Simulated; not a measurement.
**C2HO: harmonic frequencies at the relaxed geometry from a Python script**

At which frequencies does C2HO vibrate? Aim: harmonic frequencies at the relaxed geometry, for C2HO, run from a script.

Program: the Python package of the program. Level of theory: PBE0/def2-SVP. These are calculated values, not measurements.

## 1. The structure

Bond lengths: C1–C2 1.303 Å, C2–O3 1.237 Å, C1–H4 1.081 Å. Angles: C1–C2–O3 180.0°, C2–C1–H4 120.0°.

The script holds or builds the structure itself.

## 2. The code

Contents of freq.py:

```python
# -*- coding: utf-8 -*-
import itertools

import dft as az
from ase.data import atomic_numbers, covalent_radii
import numpy as np

geometry_ang = [
    ('C', (-0.7794, 0.3574, 0.0317)),
    ('C', (0.4674, 0.0917, -0.2357)),
    ('O', (1.6519, -0.1607, -0.4897)),
    ('H', (-1.3398, -0.2884, 0.6937)),
]
molecule = az.Crystal.molecule()
for symbol, xyz in geometry_ang:
    molecule = molecule.atom(symbol, xyz)

job = molecule.calculation().basis(gaussian='def2-SVP').functional('pbe0').spin('collinear', total=1)
symbols = [site.symbol for site in molecule.cartesian_sites]
start = np.array([site.position_ang for site in molecule.cartesian_sites], dtype=float)
data = job.relax(force_tolerance=0.003).run(threads=1).report
end = np.array(data['positions_ang'])

radius = [covalent_radii[atomic_numbers[s]] for s in symbols]
span = lambda where, i, j: np.linalg.norm(where[i] - where[j])
bonded = [(i, j) for i, j in itertools.combinations(range(len(symbols)), 2) if min(span(start, i, j), span(end, i, j)) < 1.2 * (radius[i] + radius[j])]
print('pair        before    after (A)')
for i, j in bonded:
    print(f'{symbols[i]}{i}-{symbols[j]}{j}'.ljust(10), f'{span(start, i, j):8.4f} {span(end, i, j):8.4f}')
for first, second in list(itertools.combinations(bonded, 2)):
    shared = set(first) & set(second)
    if shared and symbols[(j := shared.pop())] != 'H':
        i, k = sorted((set(first) | set(second)) - {j})
        u, v = end[i] - end[j], end[k] - end[j]
        angle = np.degrees(np.arccos(np.clip(u @ v / np.linalg.norm(u) / np.linalg.norm(v), -1, 1)))
        print(f'final angle {symbols[i]}{i}-{symbols[j]}{j}-{symbols[k]}{k}: {angle:.2f} deg')

minimum = az.Crystal.molecule()
for symbol, place in zip(symbols, end):
    minimum = minimum.atom(symbol, place.tolist())
vibrating = (
    minimum.calculation()
    .basis(gaussian='def2-SVP')
    .functional('pbe0')
    .spin('collinear', total=1)
    .phonons(temperatures=(200, 600, 100))
)
vib = vibrating.run(threads=1).report['vibrations']
sums = vib['harmonic_sums']
modes = [m['omega_inv_cm'] for m in sums['modes_at_gamma'] if m['rigid_motion'] == 'no']
print('frequencies (1/cm):', ' '.join(f'{w:.0f}' for w in modes))
print('imaginary modes:', sum(w < 0 for w in modes), ' zero-point energy:', round(sums['zero_point_energy_ev'], 4), 'eV')
print('T (K)   F_vib (eV)   S_vib (meV/K)   C_vib (meV/K)')
for row in zip(sums['temperatures_k'], sums['vibrational_free_energy_ev'], vib['entropy_ev_per_k'], vib['heat_capacity_ev_per_k']):
    print(f'{row[0]:6.1f} {row[1]:11.4f} {1000 * row[2]:13.4f} {1000 * row[3]:15.4f}')
```

## 3. The input behind the calls

The package turns the script's settings into the engine's input (first run):

```yaml
crystal:
  periodic: [false, false, false]
  atoms:
    - { symbol: C, position_ang: [-0.7794, 0.3574, 0.0317] }
    - { symbol: C, position_ang: [0.4674, 0.0917, -0.2357] }
    - { symbol: O, position_ang: [1.6519, -0.1607, -0.4897] }
    - { symbol: H, position_ang: [-1.3398, -0.2884, 0.6937] }
basis:
  gaussian:
    orbitals: def2-SVP
hamiltonian:
  xc: pbe0
magnetization:
  spin_polarized: true
  initial_magnetization: 1.0
relax:
  f_tol: 0.003
```

## 4. Running it

Launch:

```console
> python freq.py
```

Q: Predict the main results. Wanted: moves of the relaxation of run 1; energy gained in run 1; last largest force component of run 1; highest frequency; imaginary modes; zero-point energy.

As calculated:

| quantity | value |
| --- | --- |
| runs compared | 2 |
| moves of the relaxation of run 1 | 8 |
| energy gained in run 1 | 0.358 eV |
| last largest force component of run 1 | 0.0014 eV/Å |
| highest frequency | 3408 cm⁻¹ |
| imaginary modes | 0 |
| zero-point energy | 0.514 eV |

In words: The relaxed geometry gives a rotational constant C of 10757 MHz for the commonest isotopes; measured is 10766 MHz (“Rotational spectroscopy of the HCCO and DCCO radicals in the millimeter and submillimeter range”, 2018, arxiv:1811.11602), a miss of -0.1 %. Ground-state constants hold zero-point motion. Run 1: The relaxation took 8 moves; the largest shift is 0.222 Å, of atom 4 (H). All frequencies are real, so the geometry is a minimum. The values are harmonic; measured fundamentals also hold anharmonic shifts, mostly downward for stretches. The frequencies are harmonic and unscaled, in a modest basis. The run takes the species as open-shell (spin multiplicity 2), which needn't be its ground state.

**Sources of the measured values.**

“Rotational spectroscopy of the HCCO and DCCO radicals in the millimeter and submillimeter range”, 2018, arxiv:1811.11602 reports, for the gas of C2HO: rotational constant 10766 ± 0.0023 MHz.

Cost: 3 timed runs behind this (inputs of 4 atoms) needed 13 to 31 s of wall time each, on one thread of Arm Neoverse V2. The hosts were shared, and the program was a development build.
